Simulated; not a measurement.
# AlH2+ (triplet): SPW92, PBE, r2SCAN over a scan of the distance Al1–H2, cc-pVTZ, part 2 of 3

Gaussian basis; cc-pVTZ, all electrons in the functionals. Earlier steps stand in the parts before.

**13. PBE, 1.382 Å**

File in.yaml:

```yaml
crystal:
  periodic: [false, false, false]
  atoms:
    - {symbol: Al, position_ang: [0.000000, 0.006177, -0.092011]}
    - {symbol: H, position_ang: [0.000000, 0.728051, 1.086471]}
    - {symbol: H, position_ang: [0.000000, -0.893402, 1.376580]}
basis:
  gaussian: {orbitals: cc-pVTZ}
total_charge: 1
magnetization: {spin_polarized: true, initial_magnetization: 2}
hamiltonian: {xc: {name: PBE}}
output: {orbitals: {seedname: orbitals}}
```

Run with:

```
dft run in.yaml --threads 1 --pin off --events-out ev --progress --plain --max-ram 2393MiB
```

Log, shortened:

```text
Functional definition: PBE
  name "PBE"
  cite "Perdew, Burke & Ernzerhof, Phys. Rev. Lett. 77, 3865 (1996) doi:10.1103/PhysRevLett.77.3865"
  parent pbe
[...]
393 factors; their error is unknown
[...]
mean field -6613.28551790 eV, -243.0337601368 hartree, gradient 3.0e-5 eV, S^2 2.003914; 0 other end points of the search recorded, 0 dependent functions left out
reference -6613.28555813 eV, -243.0337616154 hartree; 8, 6 occupied and 54, 56 virtual orbitals, 393 factors
Total energy: -6613.28555813 eV, -243.0337616154 hartree
```

It took 0.93 s on 1 thread of Intel Xeon Platinum 8259CL at 2.50GHz, shared host.

From the report: ⟨S²⟩ of the determinant 2.004 (pure triplet: 2.00).

**14. PBE, 1.570 Å**

File in.yaml:

```yaml
crystal:
  periodic: [false, false, false]
  atoms:
    - {symbol: Al, position_ang: [0.000000, 0.002764, -0.097584]}
    - {symbol: H, position_ang: [0.000000, 0.822838, 1.241213]}
    - {symbol: H, position_ang: [0.000000, -0.896815, 1.371007]}
basis:
  gaussian: {orbitals: cc-pVTZ}
total_charge: 1
magnetization: {spin_polarized: true, initial_magnetization: 2}
hamiltonian: {xc: {name: PBE}}
output: {orbitals: {seedname: orbitals}}
```

Launched as before.

Log, shortened:

```text
Functional definition: PBE
  name "PBE"
  cite "Perdew, Burke & Ernzerhof, Phys. Rev. Lett. 77, 3865 (1996) doi:10.1103/PhysRevLett.77.3865"
  parent pbe
[...]
393 factors; their error is unknown
[...]
mean field -6613.84711503 eV, -243.0543984507 hartree, gradient 3.6e-5 eV, S^2 2.004927; 0 other end points of the search recorded, 0 dependent functions left out
reference -6613.84715482 eV, -243.0543999129 hartree; 8, 6 occupied and 54, 56 virtual orbitals, 393 factors
Total energy: -6613.84715482 eV, -243.0543999129 hartree
```

Run time: 0.87 s. Hardware: 1 thread of Intel Xeon Platinum 8259CL at 2.50GHz, shared host.

From the report: ⟨S²⟩ of the determinant 2.005 (pure triplet: 2.00).

**15. PBE, 1.722 Å**

File in.yaml:

```yaml
crystal:
  periodic: [false, false, false]
  atoms:
    - {symbol: Al, position_ang: [0.000000, 0.000000, -0.102095]}
    - {symbol: H, position_ang: [0.000000, 0.899579, 1.366496]}
    - {symbol: H, position_ang: [0.000000, -0.899579, 1.366496]}
basis:
  gaussian: {orbitals: cc-pVTZ}
total_charge: 1
magnetization: {spin_polarized: true, initial_magnetization: 2}
hamiltonian: {xc: {name: PBE}}
output: {orbitals: {seedname: orbitals}}
```

Same command.

Log, shortened:

```text
Functional definition: PBE
  name "PBE"
  cite "Perdew, Burke & Ernzerhof, Phys. Rev. Lett. 77, 3865 (1996) doi:10.1103/PhysRevLett.77.3865"
  parent pbe
[...]
393 factors; their error is unknown
[...]
mean field -6613.95277194 eV, -243.0582812707 hartree, gradient 5.4e-5 eV, S^2 2.006203; 0 other end points of the search recorded, 0 dependent functions left out
reference -6613.95281168 eV, -243.0582827309 hartree; 8, 6 occupied and 54, 56 virtual orbitals, 393 factors
Total energy: -6613.95281168 eV, -243.0582827309 hartree
```

Wall time 0.84 s (1 thread of Intel Xeon Platinum 8259CL at 2.50GHz, shared host).

From the report: ⟨S²⟩ of the determinant 2.006 (pure triplet: 2.00).

**16. PBE, 1.887 Å**

File in.yaml:

```yaml
crystal:
  periodic: [false, false, false]
  atoms:
    - {symbol: Al, position_ang: [0.000000, -0.002992, -0.106980]}
    - {symbol: H, position_ang: [0.000000, 0.982664, 1.502135]}
    - {symbol: H, position_ang: [0.000000, -0.902571, 1.361611]}
basis:
  gaussian: {orbitals: cc-pVTZ}
total_charge: 1
magnetization: {spin_polarized: true, initial_magnetization: 2}
hamiltonian: {xc: {name: PBE}}
output: {orbitals: {seedname: orbitals}}
```

The command is unchanged.

Log, shortened:

```text
Functional definition: PBE
  name "PBE"
  cite "Perdew, Burke & Ernzerhof, Phys. Rev. Lett. 77, 3865 (1996) doi:10.1103/PhysRevLett.77.3865"
  parent pbe
[...]
393 factors; their error is unknown
[...]
mean field -6613.91923850 eV, -243.0570489394 hartree, gradient 4.5e-5 eV, S^2 2.007803; 0 other end points of the search recorded, 0 dependent functions left out
reference -6613.91927818 eV, -243.0570503977 hartree; 8, 6 occupied and 54, 56 virtual orbitals, 393 factors
Total energy: -6613.91927818 eV, -243.0570503977 hartree
```

It took 0.9 s on 1 thread of Intel Xeon Platinum 8259CL at 2.50GHz, shared host.

From the report: ⟨S²⟩ of the determinant 2.008 (pure triplet: 2.00).

From 1.722 Å: +3.2 kJ/mol.

**17. PBE, 2.118 Å**

File in.yaml:

```yaml
crystal:
  periodic: [false, false, false]
  atoms:
    - {symbol: Al, position_ang: [0.000000, -0.007186, -0.113827]}
    - {symbol: H, position_ang: [0.000000, 1.099131, 1.692270]}
    - {symbol: H, position_ang: [0.000000, -0.906765, 1.354764]}
basis:
  gaussian: {orbitals: cc-pVTZ}
total_charge: 1
magnetization: {spin_polarized: true, initial_magnetization: 2}
hamiltonian: {xc: {name: PBE}}
output: {orbitals: {seedname: orbitals}}
```

Same command.

Log, shortened:

```text
Functional definition: PBE
  name "PBE"
  cite "Perdew, Burke & Ernzerhof, Phys. Rev. Lett. 77, 3865 (1996) doi:10.1103/PhysRevLett.77.3865"
  parent pbe
[...]
393 factors; their error is unknown
[...]
mean field -6613.80620956 eV, -243.0528952023 hartree, gradient 8.2e-5 eV, S^2 2.009139; 0 other end points of the search recorded, 0 dependent functions left out
reference -6613.80624975 eV, -243.0528966793 hartree; 8, 6 occupied and 54, 56 virtual orbitals, 393 factors
Total energy: -6613.80624975 eV, -243.0528966793 hartree
```

Run time: 0.87 s. Hardware: 1 thread of Intel Xeon Platinum 8259CL at 2.50GHz, shared host.

From the report: ⟨S²⟩ of the determinant 2.009 (pure triplet: 2.00).

From 1.722 Å: +14.1 kJ/mol.

**18. PBE, 2.373 Å**

File in.yaml:

```yaml
crystal:
  periodic: [false, false, false]
  atoms:
    - {symbol: Al, position_ang: [0.000000, -0.011816, -0.121385]}
    - {symbol: H, position_ang: [0.000000, 1.227698, 1.902160]}
    - {symbol: H, position_ang: [0.000000, -0.911395, 1.347206]}
basis:
  gaussian: {orbitals: cc-pVTZ}
total_charge: 1
magnetization: {spin_polarized: true, initial_magnetization: 2}
hamiltonian: {xc: {name: PBE}}
output: {orbitals: {seedname: orbitals}}
```

Launched as before.

Log, shortened:

```text
Functional definition: PBE
  name "PBE"
  cite "Perdew, Burke & Ernzerhof, Phys. Rev. Lett. 77, 3865 (1996) doi:10.1103/PhysRevLett.77.3865"
  parent pbe
[...]
393 factors; their error is unknown
[...]
mean field -6613.70483788 eV, -243.0491698620 hartree, gradient 1.6e-5 eV, S^2 2.008753; 0 other end points of the search recorded, 0 dependent functions left out
reference -6613.70487836 eV, -243.0491713496 hartree; 8, 6 occupied and 54, 56 virtual orbitals, 393 factors
Total energy: -6613.70487836 eV, -243.0491713496 hartree
```

Run time: 0.93 s. Hardware: 1 thread of Intel Xeon Platinum 8259CL at 2.50GHz, shared host.

From the report: ⟨S²⟩ of the determinant 2.009 (pure triplet: 2.00).

From 1.722 Å: +23.9 kJ/mol.

**19. PBE, 2.798 Å**

File in.yaml:

```yaml
crystal:
  periodic: [false, false, false]
  atoms:
    - {symbol: Al, position_ang: [0.000000, -0.019532, -0.133983]}
    - {symbol: H, position_ang: [0.000000, 1.441976, 2.251976]}
    - {symbol: H, position_ang: [0.000000, -0.919111, 1.334608]}
basis:
  gaussian: {orbitals: cc-pVTZ}
total_charge: 1
magnetization: {spin_polarized: true, initial_magnetization: 2}
hamiltonian: {xc: {name: PBE}}
output: {orbitals: {seedname: orbitals}}
```

Same command.

Log, shortened:

```text
Functional definition: PBE
  name "PBE"
  cite "Perdew, Burke & Ernzerhof, Phys. Rev. Lett. 77, 3865 (1996) doi:10.1103/PhysRevLett.77.3865"
  parent pbe
[...]
393 factors; their error is unknown
[...]
mean field -6613.60327377 eV, -243.0454374498 hartree, gradient 1.5e-5 eV, S^2 2.007659; 0 other end points of the search recorded, 0 dependent functions left out
reference -6613.60331566 eV, -243.0454389892 hartree; 8, 6 occupied and 54, 56 virtual orbitals, 393 factors
Total energy: -6613.60331566 eV, -243.0454389892 hartree
```

It took 0.87 s on 1 thread of Intel Xeon Platinum 8259CL at 2.50GHz, shared host.

From the report: ⟨S²⟩ of the determinant 2.008 (pure triplet: 2.00).

From 1.722 Å: +33.7 kJ/mol.

**20. PBE, 3.231 Å**

File in.yaml:

```yaml
crystal:
  periodic: [false, false, false]
  atoms:
    - {symbol: Al, position_ang: [0.000000, -0.027394, -0.146817]}
    - {symbol: H, position_ang: [0.000000, 1.660288, 2.608376]}
    - {symbol: H, position_ang: [0.000000, -0.926973, 1.321774]}
basis:
  gaussian: {orbitals: cc-pVTZ}
total_charge: 1
magnetization: {spin_polarized: true, initial_magnetization: 2}
hamiltonian: {xc: {name: PBE}}
output: {orbitals: {seedname: orbitals}}
```

The command is unchanged.

Log, shortened:

```text
Functional definition: PBE
  name "PBE"
  cite "Perdew, Burke & Ernzerhof, Phys. Rev. Lett. 77, 3865 (1996) doi:10.1103/PhysRevLett.77.3865"
  parent pbe
[...]
393 factors; their error is unknown
[...]
mean field -6613.53707438 eV, -243.0430046670 hartree, gradient 1.5e-5 eV, S^2 2.007487; 0 other end points of the search recorded, 0 dependent functions left out
reference -6613.53711671 eV, -243.0430062227 hartree; 8, 6 occupied and 54, 56 virtual orbitals, 393 factors
Total energy: -6613.53711671 eV, -243.0430062227 hartree
```

Wall time 0.84 s (1 thread of Intel Xeon Platinum 8259CL at 2.50GHz, shared host).

From the report: ⟨S²⟩ of the determinant 2.007 (pure triplet: 2.00).

From 1.722 Å: +40.1 kJ/mol.

**21. PBE, 3.875 Å**

File in.yaml:

```yaml
crystal:
  periodic: [false, false, false]
  atoms:
    - {symbol: Al, position_ang: [0.000000, -0.039087, -0.165906]}
    - {symbol: H, position_ang: [0.000000, 1.984982, 3.138450]}
    - {symbol: H, position_ang: [0.000000, -0.938666, 1.302685]}
basis:
  gaussian: {orbitals: cc-pVTZ}
total_charge: 1
magnetization: {spin_polarized: true, initial_magnetization: 2}
hamiltonian: {xc: {name: PBE}}
output: {orbitals: {seedname: orbitals}}
```

Same command.

Log, shortened:

```text
Functional definition: PBE
  name "PBE"
  cite "Perdew, Burke & Ernzerhof, Phys. Rev. Lett. 77, 3865 (1996) doi:10.1103/PhysRevLett.77.3865"
  parent pbe
[...]
393 factors; their error is unknown
[...]
mean field -6613.47934718 eV, -243.0408832316 hartree, gradient 6.9e-6 eV, S^2 2.007598; 0 other end points of the search recorded, 0 dependent functions left out
reference -6613.47939050 eV, -243.0408848236 hartree; 8, 6 occupied and 54, 56 virtual orbitals, 393 factors
Total energy: -6613.47939050 eV, -243.0408848236 hartree
```

Wall time 0.81 s (1 thread of Intel Xeon Platinum 8259CL at 2.50GHz, shared host).

From the report: ⟨S²⟩ of the determinant 2.008 (pure triplet: 2.00).

From 1.722 Å: +45.7 kJ/mol.

**22. PBE, 4.586 Å**

File in.yaml:

```yaml
crystal:
  periodic: [false, false, false]
  atoms:
    - {symbol: Al, position_ang: [0.000000, -0.051996, -0.186981]}
    - {symbol: H, position_ang: [0.000000, 2.343457, 3.723672]}
    - {symbol: H, position_ang: [0.000000, -0.951575, 1.281610]}
basis:
  gaussian: {orbitals: cc-pVTZ}
total_charge: 1
magnetization: {spin_polarized: true, initial_magnetization: 2}
hamiltonian: {xc: {name: PBE}}
output: {orbitals: {seedname: orbitals}}
```

Same command.

Log, shortened:

```text
Functional definition: PBE
  name "PBE"
  cite "Perdew, Burke & Ernzerhof, Phys. Rev. Lett. 77, 3865 (1996) doi:10.1103/PhysRevLett.77.3865"
  parent pbe
[...]
393 factors; their error is unknown
[...]
mean field -6613.44871072 eV, -243.0397573624 hartree, gradient 8.7e-6 eV, S^2 2.007680; 0 other end points of the search recorded, 0 dependent functions left out
reference -6613.44875549 eV, -243.0397590076 hartree; 8, 6 occupied and 54, 56 virtual orbitals, 393 factors
Total energy: -6613.44875549 eV, -243.0397590076 hartree
```

Run time: 1 s. Hardware: 1 thread of Intel Xeon Platinum 8259CL at 2.50GHz, shared host.

From the report: ⟨S²⟩ of the determinant 2.008 (pure triplet: 2.00).

From 1.722 Å: +48.6 kJ/mol.

**23. PBE, 5.942 Å**

File in.yaml:

```yaml
crystal:
  periodic: [false, false, false]
  atoms:
    - {symbol: Al, position_ang: [0.000000, -0.076616, -0.227174]}
    - {symbol: H, position_ang: [0.000000, 3.027130, 4.839790]}
    - {symbol: H, position_ang: [0.000000, -0.976195, 1.241417]}
basis:
  gaussian: {orbitals: cc-pVTZ}
total_charge: 1
magnetization: {spin_polarized: true, initial_magnetization: 2}
hamiltonian: {xc: {name: PBE}}
output: {orbitals: {seedname: orbitals}}
```

The command is unchanged.

Log, shortened:

```text
Functional definition: PBE
  name "PBE"
  cite "Perdew, Burke & Ernzerhof, Phys. Rev. Lett. 77, 3865 (1996) doi:10.1103/PhysRevLett.77.3865"
  parent pbe
[...]
393 factors; their error is unknown
[...]
mean field -6613.43050096 eV, -243.0390881659 hartree, gradient 2.7e-5 eV, S^2 2.007740; 2 other end points of the search recorded, 0 dependent functions left out
reference -6613.43054909 eV, -243.0390899349 hartree; 8, 6 occupied and 54, 56 virtual orbitals, 393 factors
Total energy: -6613.43054909 eV, -243.0390899349 hartree
```

It took 0.96 s on 1 thread of Intel Xeon Platinum 8259CL at 2.50GHz, shared host.

From the report: ⟨S²⟩ of the determinant 2.008 (pure triplet: 2.00).

From 1.722 Å: +50.4 kJ/mol.

**24. r2SCAN, 1.382 Å**

File in.yaml:

```yaml
crystal:
  periodic: [false, false, false]
  atoms:
    - {symbol: Al, position_ang: [0.000000, 0.006177, -0.092011]}
    - {symbol: H, position_ang: [0.000000, 0.728051, 1.086471]}
    - {symbol: H, position_ang: [0.000000, -0.893402, 1.376580]}
basis:
  gaussian: {orbitals: cc-pVTZ}
total_charge: 1
magnetization: {spin_polarized: true, initial_magnetization: 2}
hamiltonian: {xc: {name: r2SCAN}}
```

Launched as before.

Log, shortened:

```text
Functional definition: r2SCAN
  name "r2SCAN"
  cite "Furness, Kaplan, Ning, Perdew & Sun, J. Phys. Chem. Lett. 11, 8208 (2020) doi:10.1021/acs.jpclett.0c02405"
  cite "Furness, Kaplan, Ning, Perdew & Sun, J. Phys. Chem. Lett. 11, 9248 (2020) doi:10.1021/acs.jpclett.0c03077"
  parent r2scan
[...]
393 factors; their error is unknown
[...]
mean field -6616.48073554 eV, -243.1511822194 hartree, gradient 3.6e-5 eV, S^2 2.008297; 0 other end points of the search recorded, 0 dependent functions left out
reference -6616.48075025 eV, -243.1511827598 hartree; 8, 6 occupied and 54, 56 virtual orbitals, 393 factors
Total energy: -6616.48075025 eV, -243.1511827598 hartree
```

It took 1.7 s on 1 thread of Intel Xeon Platinum 8259CL at 2.50GHz, shared host.

From the report: ⟨S²⟩ of the determinant 2.008 (pure triplet: 2.00).

**25. r2SCAN, 1.570 Å**

File in.yaml:

```yaml
crystal:
  periodic: [false, false, false]
  atoms:
    - {symbol: Al, position_ang: [0.000000, 0.002764, -0.097584]}
    - {symbol: H, position_ang: [0.000000, 0.822838, 1.241213]}
    - {symbol: H, position_ang: [0.000000, -0.896815, 1.371007]}
basis:
  gaussian: {orbitals: cc-pVTZ}
total_charge: 1
magnetization: {spin_polarized: true, initial_magnetization: 2}
hamiltonian: {xc: {name: r2SCAN}}
```

The command is unchanged.

Log, shortened:

```text
Functional definition: r2SCAN
  name "r2SCAN"
  cite "Furness, Kaplan, Ning, Perdew & Sun, J. Phys. Chem. Lett. 11, 8208 (2020) doi:10.1021/acs.jpclett.0c02405"
  cite "Furness, Kaplan, Ning, Perdew & Sun, J. Phys. Chem. Lett. 11, 9248 (2020) doi:10.1021/acs.jpclett.0c03077"
  parent r2scan
[...]
393 factors; their error is unknown
[...]
mean field -6617.01929838 eV, -243.1709740388 hartree, gradient 7.2e-5 eV, S^2 2.010892; 0 other end points of the search recorded, 0 dependent functions left out
reference -6617.01931326 eV, -243.1709745857 hartree; 8, 6 occupied and 54, 56 virtual orbitals, 393 factors
Total energy: -6617.01931326 eV, -243.1709745857 hartree
```

Wall time 1.8 s (1 thread of Intel Xeon Platinum 8259CL at 2.50GHz, shared host).

From the report: ⟨S²⟩ of the determinant 2.011 (pure triplet: 2.00).

(Continued in part 3 of 3.)
